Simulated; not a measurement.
For zinc-blende CuCl, PBE (PAW) gives:

* **equilibrium lattice constant a**: 5.424 Å
* **bulk modulus B0**: 48.7 GPa
* **cohesive energy**: 2.88 eV/atom
* **band gap at the measured cell**: 0.54 eV

### Question
What does Hartree–Fock (PAW) give for the same quantities?

### Answer

- lattice constant a: 5.874 Å (grows by 8.3 %)
- bulk modulus: 25.0 GPa (shrinks by 49 %)
- cohesive energy: 2.10 eV/atom (decreases by 0.78 eV/atom)
- band gap at the measured cell: 11.06 eV (rises by 10.52 eV)

For comparison: lattice constant a 5.409 Å (measured, low temperature, extrapolated to low temperature; as tabulated in arXiv:1206.3780); bulk modulus 38.1 GPa (measured, temperature not stated, not corrected to a static lattice; as tabulated in Gopakumar et al. (2017), arXiv:1612.07068); cohesive energy 3.1 ± 0.03 eV/atom (worked out here from tabulated enthalpies at 298 K, copied from a table, unchecked, brought to a static lattice with a Debye model, atoms in their spin–orbit ground levels; inputs from the CRC Handbook); band gap 3.39 eV (measured, 2 K, zero-point motion not removed; as tabulated in arXiv:1206.3780).

Changes are worked out from the printed values.

Unless a cell is named, each level is at its own relaxed cell (PBE 19.95, Hartree–Fock 25.34 Å³/atom).

Density-functional gaps are differences of (generalised) Kohn–Sham levels.

Caveats: the Hartree–Fock cell is over a tenth larger in volume than the measured one, in the same zinc-blende structure; Hartree–Fock leaves out electron correlation, including dispersion. The program's density-functional and Hartree–Fock values are scalar-relativistic unless marked +SOC, with PAW data made under PBE.
